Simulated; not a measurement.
System: BCl3, charge 0, singlet. BCl3 (trichloroborane, SMILES B(Cl)(Cl)Cl).
B3LYP-D3(BJ)/def2-TZVP minimum from the program:
```xyz
4

B      0.0000     0.0000     0.0000
Cl     0.0051     1.7450    -0.0247
Cl     1.5085    -0.8773    -0.0189
Cl    -1.5136    -0.8677     0.0437
```
Charge 0, spin multiplicity 1.

Property: enthalpy of formation at 298 K (by atomisation, with harmonic B3LYP-D3(BJ) thermal terms and the atoms' measured values of the G2/97 table; no spin-orbit terms), in kJ/mol. UHF or UKS for unpaired electrons; spin-orbit terms are left out. CBS(X,Y): correlation extrapolated as X^-3, Hartree-Fock from the larger set (Q,5: extrapolated as (X+1)exp(-9√X)). A bracket is a step between two methods taken in the basis named. The functionals are non-relativistic, so their misses hold any scalar relativity. Double hybrids freeze cores in their MP2 part. 'core' is core correlation in cc-pwCVTZ (1s frozen past Ne), 'X2C' scalar relativity in cc-pVTZ-DK, both at CCSD(T). For partners of very few electrons the exact lower level stands in for a higher one.

Measured: -96.3 kcal/mol, -402.9 kJ/mol (G2/97 table in ASE (Curtiss et al.)); atomic spin-orbit terms, which the calculations lack, would raise the computed values.

Question: What does PBE/def2-TZVPD give here, and how do the other levels compare?

Answer: PBE gives -457.3 kJ/mol, 54.4 kJ/mol below it. Errors of the others: r2SCAN/def2-TZVPD -40.5; B3LYP/def2-TZVPD 37.0; wB97M-V/def2-TZVPD -24.5; B2PLYP/def2-TZVPD 16.2; CCSD(T)/CBS(cc-pV(Q+d)Z,cc-pV(5+d)Z) + core + X2C -10.7; CCSD(T)/CBS(cc-pV(Q+d)Z,cc-pV(5+d)Z) + [CCSDT(Q) - CCSD(T)]/cc-pV(D+d)Z + core + X2C -12.0 kJ/mol. Nearer than PBE, with spin-orbit terms left out: r2SCAN/def2-TZVPD, B3LYP/def2-TZVPD, wB97M-V/def2-TZVPD, B2PLYP/def2-TZVPD, CCSD(T)/CBS(cc-pV(Q+d)Z,cc-pV(5+d)Z) + core + X2C, CCSD(T)/CBS(cc-pV(Q+d)Z,cc-pV(5+d)Z) + [CCSDT(Q) - CCSD(T)]/cc-pV(D+d)Z + core + X2C. Most of the coupled-cluster levels' miss comes from the atomic spin-orbit terms left out, chiefly those of the three chlorine atoms. These terms would raise every value, bringing PBE nearer to the measured one and taking B3LYP further from it, so B3LYP's lead over PBE doesn't survive them.
